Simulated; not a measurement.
**NH− (quartet): wave-function methods side by side at distance N1–H2 = 2.000 Å, 6-31++G****

How much of the correlation energy of NH− (quartet) does each wave-function method recover here?

The runs use an electronic-structure code, Gaussian basis; 6-31++G**, core rule «outside noble gas», up to 1 orbitals frozen.

Plan: UHF; CCSD(T) on ROHF; CCSD(T) on UHF; BCCD(T) on ROHF; CISD as a restricted active space (open shells left free, so some higher excitations enter); CCSDT(Q) on ROHF; CCSDT(Q) on UHF; CASSCF and MRCISD+Q, 7 electrons in 5 orbitals; CASSCF and NEVPT4(SD), 7 electrons in 5 orbitals; CASSCF and NEVPT2, 7 electrons in 5 orbitals; Full CI.

13 further runs of the same task are left out: 12 that didn't finish, 1 set aside as unsound or not needed. Runs told in other sessions of the task aren't counted.

**1. The system**

The geometry derives from a PBE0/def2-TZVPD stationary point (not a proven minimum). One bond is set to the value named and the two fragments are kept rigid.

2 atoms, charge -1, spin multiplicity 4.

Atoms are counted from 1 here; the program's logs count them from 0.

No contacts short enough for the rule that draws bonds.

In the tables R marks a restricted open-shell determinant and U an unrestricted one; 'valence' is the active space of 7 electrons in 5 orbitals; energies count from the table's Hartree-Fock row.

**2. UHF**

Contents of in.yaml:

```yaml
crystal:
  periodic: [false, false, false]
  atoms:
    - {symbol: N, position_ang: [0.000000, 0.000000, 0.000000]}
    - {symbol: H, position_ang: [0.000000, 0.000000, 2.000000]}
basis:
  gaussian: {orbitals: "6-31++G**"}
total_charge: -1
magnetization: {spin_polarized: true, initial_magnetization: 3}
hamiltonian: {xc: hf}
output: {orbitals: {seedname: orbitals}}
```

Command:

```bash
$ dft run in.yaml --threads 1 --pin off --events-out ev --progress --plain --max-ram 2393MiB
```

The log of the run:

```text
Functional definition: HF
  name "HF"
  cite "Fock, Z. Phys. 61, 126 (1930) doi:10.1007/BF01340294"
  parent pbe
  exchange = exact_x
  correlation = 0
228 factors; integrals over basis functions are off by at most 7.0e-4 eV
mean field evaluation 1: about -1489.7857 eV, gradient 2.0e1 eV
mean field evaluation 2: about -1489.7869 eV, gradient 2.0e1 eV
mean field evaluation 4: about -1492.7972 eV, gradient 1.7e0 eV
mean field evaluation 8: about -1492.8793 eV, gradient 2.3e-1 eV
mean field evaluation 16: about -1492.8956 eV, gradient 2.4e-5 eV
mean field evaluation 32: about -1486.9023 eV, gradient 1.0e1 eV
mean field evaluation 64: about -1484.2189 eV, gradient 2.6e1 eV
mean field evaluation 96: about -1492.8956 eV, gradient 3.5e-3 eV
mean field -1492.89560964 eV, -54.8629017332 hartree, gradient 2.4e-5 eV, S^2 3.827602; 1 other end points of the search recorded, 0 dependent functions left out
reference -1492.89560964 eV, -54.8629017332 hartree; 6, 3 occupied and 19, 22 virtual orbitals, 228 factors
Total energy: -1492.89560964 eV, -54.8629017332 hartree
```

Run time: 0.15 s. Hardware: 1 thread of AMD EPYC 7B13, shared host.

From the report: ⟨S²⟩ of the determinant 3.828 (pure quartet: 3.75).

**3. CCSD(T) on ROHF**

in.yaml: that of step 2 with these lines changed.

```diff
@@ -8,4 +8,3 @@
 total_charge: -1
-magnetization: {spin_polarized: true, initial_magnetization: 3}
-hamiltonian: {xc: hf}
-output: {orbitals: {seedname: orbitals}}
+magnetization: {spin_polarized: false, initial_magnetization: 3}
+correlation: {method: ccsd_t, electrons: outside_noble_gas}
```

The command is unchanged.

The log of the run, cut to the lines that bear on the results:

```text
Functional definition: HF
  name "HF"
  cite "Fock, Z. Phys. 61, 126 (1930) doi:10.1007/BF01340294"
  parent pbe
[...]
228 factors; integrals over basis functions are off by at most 7.0e-4 eV
[...]
mean field -1492.69097803 eV, -54.8553816605 hartree, gradient 1.5e-6 eV, S^2 3.750000; 7 other end points of the search recorded, 0 dependent functions left out
[...]
determinant -1492.69097803 eV, -54.8553816605 hartree, with singles and doubles -1496.41450579 eV, -54.9922187817 hartree
determinant -1490.99577121 eV, -54.7930839587 hartree, with singles and doubles -1494.77330672 eV, -54.9319058283 hartree
1 core orbitals not correlated: weight in the atoms' cores, before any rotation towards them, 1.000 or more for the frozen orbitals, at most 0.000 for the correlated occupied ones
reference -1492.69097803 eV, -54.8553816605 hartree; 5, 2 occupied and 19, 22 virtual orbitals, 228 factors
second order -2.78249830 eV of doubles, -0.11185383 eV of singles
cycle   1  -3.72180755 eV  change    1.7e-3 eV  update   2.5e-3
[...]
cycle  10  -3.72509656 eV  change    3.1e-6 eV  update   6.0e-6
perturbative correction -0.07776645 eV, -0.0028578644 hartree
Total energy: -1496.49384105 eV, -54.9951342985 hartree
```

It took 0.79 s on 1 thread of AMD EPYC 7B13, shared host.

From the report: correlation -3.8029 eV; T1 0.072; largest double amplitude 0.09.

**4. CCSD(T) on UHF**

in.yaml: that of step 3 with these lines changed.

```diff
@@ -8,3 +8,3 @@
 total_charge: -1
-magnetization: {spin_polarized: false, initial_magnetization: 3}
+magnetization: {spin_polarized: true, initial_magnetization: 3}
 correlation: {method: ccsd_t, electrons: outside_noble_gas}
```

Launched as before.

The log of the run, cut to the lines that bear on the results:

```text
Functional definition: HF
  name "HF"
  cite "Fock, Z. Phys. 61, 126 (1930) doi:10.1007/BF01340294"
  parent pbe
[...]
228 factors; integrals over basis functions are off by at most 7.0e-4 eV
[...]
mean field -1492.89560964 eV, -54.8629017332 hartree, gradient 9.9e-7 eV, S^2 3.827606; 11 other end points of the search recorded, 0 dependent functions left out
determinant -1492.89560964 eV, -54.8629017332 hartree, with singles and doubles -1496.40171667 eV, -54.9917487902 hartree
determinant -1491.21097101 eV, -54.8009924053 hartree, with singles and doubles -1494.78128253 eV, -54.9321989338 hartree
determinant -1488.81730630 eV, -54.7130268500 hartree, with singles and doubles -1491.63387755 eV, -54.8165339343 hartree
1 core orbitals not correlated: weight in the atoms' cores, before any rotation towards them, 1.000 or more for the frozen orbitals, at most 0.000 for the correlated occupied ones
reference -1492.89560964 eV, -54.8629017332 hartree; 5, 2 occupied and 19, 22 virtual orbitals, 228 factors
second order -2.70945257 eV of doubles, -0.00000000 eV of singles
cycle   1  -3.50548353 eV  change    6.2e-4 eV  update   3.0e-3
[...]
cycle  11  -3.51089951 eV  change    5.5e-7 eV  update   3.0e-6
perturbative correction -0.08227494 eV, -0.0030235481 hartree
Total energy: -1496.48878408 eV, -54.9949484584 hartree
```

Run time: 0.93 s. Hardware: 1 thread of AMD EPYC 7B13, shared host.

From the report: ⟨S²⟩ of the determinant 3.828 (pure quartet: 3.75); correlation -3.5932 eV; T1 0.050; largest double amplitude 0.08.

**5. BCCD(T) on ROHF**

in.yaml: that of step 4 with these lines changed.

```diff
@@ -8,3 +8,3 @@
 total_charge: -1
-magnetization: {spin_polarized: true, initial_magnetization: 3}
-correlation: {method: ccsd_t, electrons: outside_noble_gas}
+magnetization: {spin_polarized: false, initial_magnetization: 3}
+correlation: {method: bccd_t, electrons: outside_noble_gas}
```

Launched as before.

The log of the run, cut to the lines that bear on the results:

```text
Functional definition: HF
  name "HF"
  cite "Fock, Z. Phys. 61, 126 (1930) doi:10.1007/BF01340294"
  parent pbe
[...]
228 factors; integrals over basis functions are off by at most 7.0e-4 eV
[...]
mean field -1492.69097803 eV, -54.8553816605 hartree, gradient 1.5e-6 eV, S^2 3.750000; 7 other end points of the search recorded, 0 dependent functions left out
[...]
determinant -1492.69097803 eV, -54.8553816605 hartree, with singles and doubles -1496.41450579 eV, -54.9922187817 hartree
determinant -1490.99577121 eV, -54.7930839587 hartree, with singles and doubles -1494.77330672 eV, -54.9319058283 hartree
1 core orbitals not correlated: weight in the atoms' cores, before any rotation towards them, 1.000 or more for the frozen orbitals, at most 0.000 for the correlated occupied ones
reference -1492.69097803 eV, -54.8553816605 hartree; 5, 2 occupied and 19, 22 virtual orbitals, 228 factors
second order -2.78249830 eV of doubles, -0.11185383 eV of singles
cycle   1  -3.72323489 eV  change    2.9e-4 eV  update   2.7e-2
[...]
cycle  12  -3.71202728 eV  change   -3.0e-6 eV  update   4.1e-6
perturbative correction -0.09041615 eV, -0.0033227322 hartree
Total energy: -1496.49342147 eV, -54.9951188792 hartree
```

Run time: 0.87 s. Hardware: 1 thread of AMD EPYC 7B13, shared host.

From the report: correlation -3.8024 eV; largest double amplitude 0.09.

**6. CISD as a restricted active space (open shells left free, so some higher excitations enter)**

in.yaml: that of step 5 with these lines changed.

```diff
@@ -9,2 +9,2 @@
 magnetization: {spin_polarized: false, initial_magnetization: 3}
-correlation: {method: bccd_t, electrons: outside_noble_gas}
+correlation: {active_space: {ras: {orbitals: [2, 3, 19], electrons: 7, max_holes: 2, max_particles: 2}, fixed_orbitals: true}}
```

Launched as before.

The log of the run:

```text
Functional definition: HF
  name "HF"
  cite "Fock, Z. Phys. 61, 126 (1930) doi:10.1007/BF01340294"
  parent pbe
  exchange = exact_x
  correlation = 0
228 factors; integrals over basis functions are off by at most 7.0e-4 eV
mean field evaluation 1: about -1481.4177 eV, gradient 4.0e1 eV
mean field evaluation 2: about -1481.4197 eV, gradient 4.0e1 eV
mean field evaluation 4: about -1489.3031 eV, gradient 1.9e1 eV
mean field evaluation 8: about -1490.9813 eV, gradient 6.4e-1 eV
mean field evaluation 16: about -1491.0473 eV, gradient 6.1e-1 eV
mean field evaluation 32: about -1490.9958 eV, gradient 2.6e-2 eV
mean field evaluation 64: about -1490.9958 eV, gradient 6.3e-5 eV
mean field -1492.69097803 eV, -54.8553816605 hartree, gradient 1.5e-6 eV, S^2 3.750000; 7 other end points of the search recorded, 0 dependent functions left out
reference -1492.69097803 eV, -54.8553816605 hartree; 6, 3 occupied and 19, 22 virtual orbitals, 228 factors
state -1496.26904776 eV, -54.9868732977 hartree
Total energy: -1496.26904776 eV, -54.9868732977 hartree
```

Wall time 0.87 s (1 thread of AMD EPYC 7B13, shared host).

From the report: 5,540 determinants.

**7. CCSDT(Q) on ROHF**

in.yaml: that of step 6 with these lines changed.

```diff
@@ -9,2 +9,2 @@
 magnetization: {spin_polarized: false, initial_magnetization: 3}
-correlation: {active_space: {ras: {orbitals: [2, 3, 19], electrons: 7, max_holes: 2, max_particles: 2}, fixed_orbitals: true}}
+correlation: {method: ccsdt_q, electrons: outside_noble_gas}
```

Launched as before.

The log of the run, cut to the lines that bear on the results:

```text
Functional definition: HF
  name "HF"
  cite "Fock, Z. Phys. 61, 126 (1930) doi:10.1007/BF01340294"
  parent pbe
[...]
379 factors; integrals over basis functions are off by at most 2.1e-7 eV
[...]
mean field -1492.69101680 eV, -54.8553830852 hartree, gradient 1.2e-6 eV, S^2 3.750000; 7 other end points of the search recorded, 0 dependent functions left out
[...]
determinant -1492.69101680 eV, -54.8553830852 hartree, with singles and doubles -1496.41457874 eV, -54.9922214626 hartree
determinant -1490.99588046 eV, -54.7930879735 hartree, with singles and doubles -1494.77343010 eV, -54.9319103623 hartree
1 core orbitals not correlated: weight in the atoms' cores, before any rotation towards them, 1.000 or more for the frozen orbitals, at most 0.000 for the correlated occupied ones
reference -1492.69101680 eV, -54.8553830852 hartree; 5, 2 occupied and 19, 22 virtual orbitals, 379 factors
second order -2.78253746 eV of doubles, -0.11185693 eV of singles
cycle   1  -3.37573334 eV  change   -4.8e-1 eV  update   8.2e-2
[...]
cycle  22  -3.82873318 eV  change   -5.9e-7 eV  update   4.6e-7
perturbative correction -0.00505915 eV, -0.0001859202 hartree
Total energy: -1496.52480913 eV, -54.9962723546 hartree
```

Wall time 3 s (1 thread of AMD EPYC 7B13, shared host).

From the report: correlation -3.8338 eV; T1 0.075; largest double amplitude 0.09.

**8. CCSDT(Q) on UHF**

in.yaml: that of step 7 with these lines changed.

```diff
@@ -8,3 +8,3 @@
 total_charge: -1
-magnetization: {spin_polarized: false, initial_magnetization: 3}
+magnetization: {spin_polarized: true, initial_magnetization: 3}
 correlation: {method: ccsdt_q, electrons: outside_noble_gas}
```

Launched as before.

The log of the run, cut to the lines that bear on the results:

```text
Functional definition: HF
  name "HF"
  cite "Fock, Z. Phys. 61, 126 (1930) doi:10.1007/BF01340294"
  parent pbe
[...]
379 factors; integrals over basis functions are off by at most 2.1e-7 eV
[...]
mean field -1492.89564599 eV, -54.8629030693 hartree, gradient 2.3e-6 eV, S^2 3.827577; 11 other end points of the search recorded, 0 dependent functions left out
determinant -1492.89564599 eV, -54.8629030693 hartree, with singles and doubles -1496.40179568 eV, -54.9917516936 hartree
determinant -1491.21106061 eV, -54.8009956982 hartree, with singles and doubles -1494.78140565 eV, -54.9322034583 hartree
determinant -1488.81736217 eV, -54.7130289032 hartree, with singles and doubles -1491.63401402 eV, -54.8165389492 hartree
1 core orbitals not correlated: weight in the atoms' cores, before any rotation towards them, 1.000 or more for the frozen orbitals, at most 0.000 for the correlated occupied ones
reference -1492.89564599 eV, -54.8629030693 hartree; 5, 2 occupied and 19, 22 virtual orbitals, 379 factors
second order -2.70951658 eV of doubles, -0.00000000 eV of singles
cycle   1  -3.16613288 eV  change   -4.6e-1 eV  update   7.0e-2
[...]
cycle  21  -3.62539588 eV  change    1.9e-7 eV  update   7.9e-7
perturbative correction -0.00502926 eV, -0.0001848220 hartree
Total energy: -1496.52607113 eV, -54.9963187323 hartree
```

Wall time 3.3 s (1 thread of AMD EPYC 7B13, shared host).

From the report: ⟨S²⟩ of the determinant 3.828 (pure quartet: 3.75); correlation -3.6304 eV; T1 0.057; largest double amplitude 0.08.

[end of part 1 of 2]
